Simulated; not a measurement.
With plane-wave PAW PBEsol, BaTiO3 in the tetragonal phase (P4mm; Ba on 1b, Ti on 1a, O on 2c, O on 1a) relaxes to a = 3.955 Å, c = 4.046 Å. Ba has 12 nearest neighbours from 2.77 Å (cuboctahedral). Its formation energy from the elements is -307 kJ/mol of atoms, with no fitted shifts.

The Kohn–Sham gap is 1.85 eV (indirect). The valence maximum lies at A and the conduction minimum at Γ. The screened hybrid HSE06 puts the gap at 3.34 eV. Gap from PBEsol with spin–orbit coupling: 1.85 eV. Electrons at the band edge weigh 0.40, 0.40, 7.5 mₑ (principal values). The hole mass is 0.80, 0.80, 22 mₑ (principal values).

An equation-of-state fit gives a bulk modulus of 122 GPa. Perturbation theory gives ε∞ = 6.44 (xx = yy), 5.73 (zz). Born charges are Ba +2.79, Ti +6.60, O -3.24 to -2.91 e.

Measured, for comparison: gap (eV) 3.26 [optical gap; temperature not stated; as given in Jiangang He, Cesare Franchini, Journal of Physics Condensed Matter (2017), arXiv:1706.08159] against 1.85 (1.85 with spin–orbit coupling); HSE06 3.34. The calculation is for a static lattice.

Symmetry was held in the PBEsol relaxation. The run is not spin-polarised. The references are the lowest solids computed at this level, not always the standard phases (solids in place of the gases). Scalar-relativistic: spin–orbit coupling is off unless named, which matters more the heavier the elements.

Potentials: the earlier of the program's two PAW sets. The files were generated under PBE; for other functionals the program regenerates the frozen cores, and for LDA and PBEsol the local potential too.
